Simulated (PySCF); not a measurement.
# carbon monoxide (CO): electronic excitations

What electronic excitations should carbon monoxide (CO) (`[C-]#[O+]`) show?

Programs: PySCF 2.14.0, with density-fitted response routines of our own. Each step states its level of theory. These are calculated values for one molecule in the gas phase, unless marked as measured. Atoms are numbered from 0 throughout.

## (1) The molecule as given

2 atoms, charge 0, multiplicity 1; geometry from: GFN2-xTB.

Bonds of the start (Å): C0–O1 1.13.

## (2) TDDFT and polarisability: B3LYP/def2-SVPD

What the job is given:

```
{"job": {"kind": "uv", "xc": "B3LYP", "basis": "def2-SVPD", "nstates": 8, "ntriplets": 3}, "charge": 0, "multiplicity": 1}
C      0.565010    -0.003012    -0.002697
O     -0.562253     0.004281    -0.011452
```

With the program's defaults for keys left out, this is: TDDFT B3LYP/def2-SVPD, vertical, gas phase, core orbitals frozen in the response.

What will the session give for the following? lowest singlet (B3LYP/def2-SVPD); lowest triplet. Wanted: lowest singlet; lowest triplet.

As calculated:

| quantity | value |
| --- | --- |
| lowest singlet (B3LYP/def2-SVPD) | 8.46 eV (147 nm), f = 0.079 |
| lowest triplet | 5.96 eV |

In words: The lowest computed singlet (8.46 eV, vertical) stands against 8.07 eV for the lowest singlet in the measured list, an adiabatic value that should lie below a vertical one; the two are paired by order alone, not by symmetry. The lowest computed triplet (5.96 eV, vertical) stands against 6.04 eV for the lowest triplet in the measured list, an adiabatic value that should lie below a vertical one; the two are paired by order alone, not by symmetry. The first singlet state (HOMO→LUMO 0.97) lies at 8.46 eV and is bright; of the 8 states computed, the strongest absorption comes from states 1 to 2 together at 8.46 eV (the last state computed is bright too, and its partners may lie past the list). The lowest triplet lies 2.50 eV below the lowest singlet (triplets in Tamm-Dancoff, singlets in full TDDFT).

**Sources of the measured values.**

From Huber, Herzberg, Constants of Diatomic Molecules, NIST Chemistry WebBook, for the gas: excitation to a 3Pir 6.0364 eV; excitation to a' 3Sigma+ 6.9215 eV; excitation to d 3Deltai 7.5779 eV; excitation to e 3Sigma- 7.9635 eV; excitation to A 1Pi 8.0684 eV; excitation to I 1Sigma- 8.0694 eV; excitation to D 1Delta 8.174 eV.

From Loos, Scemama, Blondel, Garniron, Caffarel, Jacquemin (2018), arXiv:1807.02045, literature column, for the gas: excitation to 3Pi(n->pi*) 6.32 eV.

Run time: the TDDFT B3LYP/def2-SVPD run behind this (2 atoms in its input) took 0.6 s (wall time) on one thread (processor not recorded).
